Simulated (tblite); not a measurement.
# C5H8 (1,1-dimethylallene): GFN2-xTB

Aim: the response to a field of C5H8 (1,1-dimethylallene). 

Program for the calculation: tblite 0.8.0.

11 further runs of the same task are left out: 11 set aside as unsound or not needed.

**Measured values to compare with.**

From NIST CCCBDB, for the gas: dipole moment 0.55 D.

The results are compared with them further down.

## (1) Starting point

C5H8 has 13 atoms, charge 0, and is taken as a singlet. As SMILES, `C=C=C(C)C`. The shape is that of a PBE0-D4/def2-TZVP optimisation.

Bond lengths: C1–C2 1.301 Å, C2–C3 1.304 Å, C3–C4 1.501 Å, C3–C5 1.501 Å, C1–H6 1.086 Å, C1–H7 1.086 Å, C4–H8 1.095 Å, C4–H9 1.089 Å, C4–H10 1.095 Å, C5–H11 1.095 Å, C5–H12 1.095 Å, C5–H13 1.089 Å. Some angles: C1–C2–C3 180.0°, C2–C3–C4 121.6°, C2–C3–C5 121.6°, C4–C3–C5 116.8°, C2–C1–H6 121.4°, C2–C1–H7 121.4°, C3–C4–H8 110.4°, C3–C4–H9 111.7°, C3–C4–H10 110.4°, C3–C5–H11 110.4°.

## (2) The polarisability at GFN2-xTB

Input file molecule.xyz:

```xyz
13

C     -1.820820     0.665170    -1.416290
C     -0.833910     0.304840    -0.648500
C      0.155090    -0.056520     0.120770
C      0.831080     0.916070     1.043000
C      0.672960    -1.465510     0.126930
H     -2.851840     0.603780    -1.080100
H     -1.649170     1.040300    -2.421080
H      0.757220     0.573430     2.080400
H      0.391020     1.910190     0.974110
H      1.897460     0.989890     0.805400
H      0.590230    -1.898640     1.129240
H      1.733980    -1.483800    -0.143160
H      0.126690    -2.099200    -0.570700
```

Input file run.py:

```python
import json
import numpy as np
from tblite.interface import Calculator
from tblite.library import ffi
from tblite.interface import symbols_to_numbers

symbols = list(map(str, np.loadtxt("molecule.xyz", skiprows=2, usecols=0, dtype=str, ndmin=1)))
numbers = np.array(symbols_to_numbers(symbols))
positions = np.loadtxt("molecule.xyz", skiprows=2, usecols=(1, 2, 3), ndmin=2) / 0.5291772

def dipole(field):
    tb = Calculator("GFN2-xTB", numbers, positions, charge=0, uhf=0)
    tb.set("verbosity", 0)
    tb.set("accuracy", 0.01)
    tb.add("electric-field", ffi.new("double[3]", list(field)))
    return tb.singlepoint()

F = 0.001  # field step, atomic units
wfn = dipole([0.0, 0.0, 0.0])
alpha = np.array([(dipole(F * v).get('dipole') - dipole(-F * v).get('dipole')) / (2 * F) for v in np.eye(3)])
print(f"E = {wfn.get('energy'):.8f} Eh")
print("polarizability tensor (bohr^3)")
for row in alpha:
    print("".join(f"{v:12.4f}" for v in row))
w = np.linalg.eigvalsh((alpha + alpha.T) / 2)
print("principal values", np.round(w, 3), " isotropic %.3f" % w.mean())
out = {k: np.asarray(wfn.get(k)).tolist() for k in ("energy", "gradient", "charges", "dipole", "orbital-energies", "orbital-occupations")}
out.update(symbols=symbols, positions=(positions * 0.529177210903).tolist(), alpha=alpha.tolist())
json.dump(out, open("results.json", "w"))
```

Run with:

```bash
python run.py
```

Output:

```text
E = -14.71255816 Eh
polarizability tensor (bohr^3)
     50.7209    -10.0526     21.9103
    -10.0530     29.3553     -6.8350
     21.9104     -6.8346     40.0587
principal values [22.638 26.061 71.436]  isotropic 40.045
```

Wall time 0.2 s (1 thread of Arm Neoverse V1, shared host).

## (3) Outcome

At GFN2-xTB:

| quantity | value |
| --- | --- |
| total energy | -14.71256 Eh |
| dipole moment | 0.58 D |
| HOMO energy | -10.06 eV |
| LUMO energy | -5.08 eV |
| HOMO–LUMO gap | 4.98 eV |
| largest force on an atom | 0.387 eV/Å |
| mean static polarisability | 40.0 bohr³ |

In words: Mulliken charges run from -0.10 on C5 to +0.04 on H7. The largest force is 0.39 eV/Å: the shape isn't a stationary point for this species at this level. Experiment gives 0.55 D for the dipole moment (NIST CCCBDB), so the computed value is 0.03 D (5 %) too high.
